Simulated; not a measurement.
NbSi2 (P6_222): measured values beside static-lattice DFT from the program (plane waves, PAW), each functional on its own relaxed cell.

Basis and source of the measured values:
- C44: room temperature; as given in Elastic properties of C40 NbSi2, Phil. Mag. B, doi 10.1080/13642819508239040
- ΔH_f: room temperature; 298 K; as given in Amanda Wang, Ryan Kingsbury, Matthew McDermott et al., Scientific Reports (2021), doi:10.1038/s41598-021-94550-5

```json
[
 {"quantity": "C44 (GPa)", "measured": "145", "LDA": "(withheld)"},
 {"quantity": "ΔH_f (eV/atom)", "measured": "-0.56", "LDA": "(withheld)"}
]
```

Problem. Fill in the missing entries.

Solution. 
- C44 (GPa), LDA: 142
- ΔH_f (eV/atom), LDA: -0.64

Where the basis is not the static lattice, differences also hold thermal and zero-point effects, which the calculations leave out.

The cell was relaxed under the symmetry of its start. Rows with no word on spin ran without spin polarisation. Scalar-relativistic: spin–orbit coupling is off unless named, which matters more the heavier the elements.

Potentials: the later of the program's two PAW sets.

The program is a plane-wave DFT code.

Formation energies count from the lowest solids of the elements computed at the same level, not from gases.
